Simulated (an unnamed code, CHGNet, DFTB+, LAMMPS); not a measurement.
## Diamond: properties by level of theory

Reference values: lattice constant a 3.553 Å (measured, static lattice: zero-point anharmonic expansion removed, sources range from 3.543 to 3.555; as tabulated in Mejia-Rodriguez and Trickey (2018), arXiv:1807.09216); elastic constant C11 1081 GPa (measured, low temperature, not corrected to a static lattice; as tabulated in Tanner et al. (2021), arXiv:2110.11888); elastic constant C44 579 GPa (measured, low temperature, no zero-point or thermal correction; as tabulated in Tanner et al. (2021), arXiv:2110.11888).

```
level (code)           equilibrium lattice constant a (Å)  elastic constant C11 (GPa)  elastic constant C44 (GPa)
---------------------  ----------------------------------  --------------------------  --------------------------
COMB comb3 (LAMMPS)                                 3.547                        1100                         612
DFTB cp2k-scc (DFTB+)                               3.558                        1163                         637
CHGNet 0.3.0 (CHGNet)                                   …                         563                         332
PBEsol (unnamed code)                                     3.554                        1071                           …
```

Q: What belongs in the gaps?

A: 
- CHGNet 0.3.0 (CHGNet), equilibrium lattice constant a (Å): 3.573
- PBEsol (unnamed code), elastic constant C44 (GPa): 574

Differences from the reference values (errors of the level alone only where the reference is corrected to a static lattice):

```csv
level,lattice constant a (%),elastic constant C11 (%),elastic constant C44 (%)
COMB comb3,-0.17,+1.8,+5.7
DFTB cp2k-scc,+0.14,+7.6,+10.0
CHGNet 0.3.0,+0.56,-48,-43
PBEsol,+0.03,-0.9,-0.9
```

Nearest: lattice constant a, PBEsol or DFTB cp2k-scc; elastic constant C11, not ranked (one source); elastic constant C44, not ranked (one source). Empirical potentials aren't ranked on values they can be fitted to.

Empirical potentials (COMB comb3) are fitted to chosen data, which need not cover the solid at hand: agreement can be built in, and what lay outside the fit can be far off. Machine-learned potentials (CHGNet 0.3.0) are trained on DFT data, which may include these solids.

The unnamed code's density-functional and Hartree–Fock values are scalar-relativistic unless marked +SOC, with PAW data made under PBE.

Differences are worked out from the printed values.

Static lattice: no zero-point or thermal effects.
